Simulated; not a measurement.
Here is the system:

SnTe:
```
CELL_PARAMETERS angstrom
      0.00000     3.11793     3.11793
      3.11793     0.00000     3.11793
      3.11793     3.11793     0.00000
ATOMIC_POSITIONS crystal
  Te 0.00000 0.00000 0.00000
  Sn 0.50000 0.50000 0.50000
```

This is the LDA-relaxed structure.

Q: All from plane-wave PAW LDA, unless another level is named. Give the electronic character.

A: no gap, with almost no states at the Fermi level (zero-gap or semimetallic).

Q: And the formation energy from the elements (no fitted shifts)?

A: -0.27 eV/atom.

Space group Fm-3m (rock salt). The LDA relaxation kept the symmetry of its start; of distortions, only those at the zone centre were tested. The measured gap is 0.30 eV (bulk gap, ARPES or transport; rounded; 0 K or low temperature; 4 K; as given in Yoichi Ando, Journal of the Physical Society of Japan (2013), arXiv:1304.5693), which this level misses. The references are the lowest solids computed at this level, not always the standard phases. Scalar-relativistic: spin–orbit coupling is off unless named, which matters more the heavier the elements.

Potentials: the later of the program's two PAW sets.
